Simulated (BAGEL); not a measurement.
**SF4 (SMILES FS(F)(F)F): PBE0/6-311+G(d,p) (density fitting with qzvpp-jkfit)**

Aim: the energy change on altering one bond length of SF4 at PBE0/6-311+G** (density fitting with qzvpp-jkfit), from 2 runs. 

Program for the calculation: BAGEL 1.2.2.

8 further runs of the same task are left out: 8 set aside as unsound or not needed.

**What was measured.**

NIST CCCBDB quotes, for the gas: dipole moment 0.63 D.

How close the calculation comes is told below.

## 1. Starting point

The species is SF4 (5 atoms), meant as a singlet with charge 0. SMILES: `FS(F)(F)F`. Geometry: relaxed at PBE0-D4/def2-TZVP.

Bond lengths: F1–S2 1.553 Å, S2–F3 1.649 Å, S2–F4 1.649 Å, S2–F5 1.553 Å. Angles: F1–S2–F3 87.6°, F1–S2–F4 87.6°, F1–S2–F5 101.3°, F3–S2–F4 172.5°, F3–S2–F5 87.6°, F4–S2–F5 87.6°.

## 2. A single-point energy at PBE0/6-311+G(d,p) (density fitting with qzvpp-jkfit)

Contents of input.json:

```json
{ "bagel" : [

{
  "title" : "molecule",
  "basis" : "6-311+gss.json",
  "df_basis" : "qzvpp-jkfit",
  "angstrom" : "true",
  "geometry" : [
    { "atom" : "F", "xyz" : [      -0.561200,      -0.228000,       1.172800 ] },
    { "atom" : "S", "xyz" : [       0.064000,      -0.357400,      -0.243000 ] },
    { "atom" : "F", "xyz" : [       1.536700,      -0.462000,       0.491400 ] },
    { "atom" : "F", "xyz" : [      -1.440100,      -0.077300,      -0.858200 ] },
    { "atom" : "F", "xyz" : [       0.400600,       1.124600,      -0.563100 ] }
  ]
},

{
  "title" : "ks",
  "xc_func" : "pbe0"
},

{
  "title" : "print",
  "file" : "orbitals.molden",
  "orbitals" : "true"
}

]}
```

The basis set 6-311+G** is read from a file made from the Basis Set Exchange's data (not shown).

Command:

```console
BAGEL_NUM_THREADS=1 BAGEL input.json > input.out
```

Standard output:

```text
* using 1 threads per process

  ===============================================================
  ===============================================================

  *** Geometry ***

  { "atom" : "F", "xyz" : [     -1.060514,     -0.430858,      2.216271 ] },
  { "atom" : "S", "xyz" : [      0.120942,     -0.675388,     -0.459203 ] },
  { "atom" : "F", "xyz" : [      2.903942,     -0.873053,      0.928611 ] },
  { "atom" : "F", "xyz" : [     -2.721395,     -0.146076,     -1.621763 ] },
  { "atom" : "F", "xyz" : [      0.757024,      2.125186,     -1.064105 ] },

  Number of auxiliary basis functions:      436

  Since a DF basis is specified, we compute 2- and 3-index integrals:
    o Being stored without compression. Storage requirement is 0.049 GB

  Number of basis functions:      118
  Number of electrons      :       52

    * METHOD: MOLECULE                             0.25

  *** Kohn-Sham DFT ***

    * Removing 8852 points whose weight is below 1.00e-10
    * Grid points: 65678

  === Nuclear Repulsion ===
   298.7190389404

       - DIIS with orbital gradients will be used.

  === KS iteration (pbe0 / 6-311+gss.json) ===
      0       -693.08554968          0.36652291           0.47
      1       -626.73393750          0.42892817           0.43
      2       -711.13112931          0.24523140           0.46
      3       -776.21781806          0.16756376           0.45
      4       -796.01235210          0.04507623           0.42
      5       -795.98011766          0.05103829           0.42
      6       -797.02880616          0.01165230           0.45
      7       -797.08265933          0.00210512           0.43
      8       -797.08430318          0.00035179           0.43
      9       -797.08435315          0.00001855           0.43
     10       -797.08435341          0.00000698           0.44
     11       -797.08435343          0.00000450           0.44
     12       -797.08435344          0.00000183           0.50
     13       -797.08435344          0.00000025           0.59
     14       -797.08435344          0.00000008           0.62
     15       -797.08435344          0.00000006           0.57
     16       -797.08435344          0.00000001           0.45
     17       -797.08435344          0.00000001           0.40
    * SCF iteration converged.

    * Permanent dipole moment:
           (   -0.051953,     0.289534,     0.196744) a.u.

    * METHOD: KS                                   8.84

    * METHOD: PRINT                                0.03

  ===============================================================
```

Wall time 9.6 s (1 thread of Intel Xeon Platinum 8488C (Sapphire Rapids), shared host); peak memory 0.38 GiB.

## 3. The distorted shape, same level

Contents of input.json:

```json
{ "bagel" : [

{
  "title" : "molecule",
  "basis" : "6-311+gss.json",
  "df_basis" : "qzvpp-jkfit",
  "angstrom" : true,
  "geometry" : [
    { "atom" : "F", "xyz" : [   -0.611700,   -0.450345,    1.220825 ] },
    { "atom" : "S", "xyz" : [    0.013500,   -0.579745,   -0.194975 ] },
    { "atom" : "F", "xyz" : [    1.486200,   -0.684345,    0.539425 ] },
    { "atom" : "F", "xyz" : [   -1.490600,   -0.299645,   -0.810175 ] },
    { "atom" : "F", "xyz" : [    0.400600,    1.124600,   -0.563100 ] }
  ]
},
{ "title" : "ks", "xc_func" : "pbe0", "charge" : 0 },
{ "title" : "print", "file" : "orbitals.molden", "orbitals" : true }

]}
```

The basis set 6-311+G** is read from a file made from the Basis Set Exchange's data (not shown).

Command:

```console
BAGEL_NUM_THREADS=1 BAGEL input.json > input.out
```

Standard output:

```text
* using 1 threads per process

  ===============================================================
  ===============================================================

  *** Geometry ***

  { "atom" : "F", "xyz" : [     -1.155945,     -0.851029,      2.307025 ] },
  { "atom" : "S", "xyz" : [      0.025511,     -1.095559,     -0.368449 ] },
  { "atom" : "F", "xyz" : [      2.808511,     -1.293225,      1.019366 ] },
  { "atom" : "F", "xyz" : [     -2.816826,     -0.566247,     -1.531009 ] },
  { "atom" : "F", "xyz" : [      0.757024,      2.125186,     -1.064105 ] },

  Number of auxiliary basis functions:      436

  Since a DF basis is specified, we compute 2- and 3-index integrals:
    o Being stored without compression. Storage requirement is 0.049 GB

  Number of basis functions:      118
  Number of electrons      :       52

    * METHOD: MOLECULE                             0.25

  *** Kohn-Sham DFT ***

    * Removing 8533 points whose weight is below 1.00e-10
    * Grid points: 65997

  === Nuclear Repulsion ===
   288.4104272327

       - DIIS with orbital gradients will be used.

  === KS iteration (pbe0 / 6-311+gss.json) ===
      0       -695.00739294          0.36907159           0.44
      1       -634.28805063          0.33785301           0.43
      2       -694.10341910          0.25190360           0.44
      3       -770.84769274          0.19364575           0.43
      4       -795.15783605          0.05485939           0.45
      5       -790.04203272          0.10307286           0.46
      6       -796.90783100          0.01862933           0.45
      7       -797.06327986          0.00417638           0.41
      8       -797.06627551          0.00298090           0.42
      9       -797.07016567          0.00115385           0.42
     10       -797.07070929          0.00033086           0.44
     11       -797.07075211          0.00019918           0.43
     12       -797.07077190          0.00003608           0.42
     13       -797.07077252          0.00000301           0.40
     14       -797.07077252          0.00000173           0.39
     15       -797.07077252          0.00000063           0.39
     16       -797.07077252          0.00000040           0.41
     17       -797.07077252          0.00000003           0.43
     18       -797.07077252          0.00000003           0.44
     19       -797.07077252          0.00000002           0.43
     20       -797.07077252          0.00000000           0.39
    * SCF iteration converged.

    * Permanent dipole moment:
           (    0.057324,     0.688396,     0.069411) a.u.

    * METHOD: KS                                   9.31

    * METHOD: PRINT                                0.03

  ===============================================================
```

It took 9.9 s on 1 thread of Intel Xeon Platinum 8488C (Sapphire Rapids), shared host; peak memory 0.39 GiB.

## 4. What came out

Level: PBE0/6-311+G** (density fitting with qzvpp-jkfit).

| quantity | value |
| --- | --- |
| first shape: total energy | -797.08435 Eh |
| first shape: dipole moment | 0.90 D |
| first shape: HOMO energy | -10.22 eV |
| first shape: LUMO energy | -2.43 eV |
| first shape: HOMO–LUMO gap | 7.79 eV |
| distorted shape: total energy | -797.07077 Eh |
| distorted shape: dipole moment | 1.76 D |
| distorted shape: HOMO energy | -10.60 eV |
| distorted shape: LUMO energy | -3.85 eV |
| distorted shape: HOMO–LUMO gap | 6.75 eV |
| energy change with the S2–F5 bond stretched from 1.553 to 1.786 Å | 0.370 eV |

With the S2–F5 bond stretched from 1.553 to 1.786 Å the energy rises by 0.37 eV (8.5 kcal/mol). The first shape isn't relaxed at this level, so the change isn't measured from a minimum. Experiment gives 0.63 D for the dipole moment (NIST CCCBDB), so the computed value is 0.27 D (43 %) too high.
